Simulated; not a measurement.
With HSE06 (plane waves, PAW), InSb in the zinc blende structure (F-43m) relaxes to a = 6.547 Å. Sb has 4 nearest neighbours from 2.83 Å (tetrahedral); In has 4 nearest neighbours from 2.83 Å (tetrahedral).

The Kohn–Sham gap is 0.29 eV (direct). The valence maximum lies at Γ and the conduction minimum at Γ. Gap from HSE06 with spin–orbit coupling: none at the points solved.

The bulk modulus is 44.4 GPa. Bader charges are Sb -0.57, In +0.57 e.

Measured, for comparison: gap (eV) 0.26 [E0, Γ; static lattice; as given in arXiv:2302.06325] against 0.29 (0.03 with spin–orbit coupling); a (Å) 6.468 [static lattice; 0 K; as given in Daniel Mejia-Rodriguez, S. B. Trickey, Physical review. B. (2018), arXiv:1807.09216] against 6.547; B₀ (GPa) 46.1 [static lattice; 0 K; as given in Daniel Mejia-Rodriguez, S. B. Trickey, Physical review. B. (2018), arXiv:1807.09216] against 44.4. The calculation is for a static lattice.

The HSE06 relaxation kept the symmetry of its start. The hybrid was solved on a coarse mesh, the path and, where they were found, the r²SCAN edge points; its band edges are the extreme levels among these. Scalar-relativistic: spin–orbit coupling is off unless named, which matters more the heavier the elements.

Potentials: the later of the program's two PAW sets.
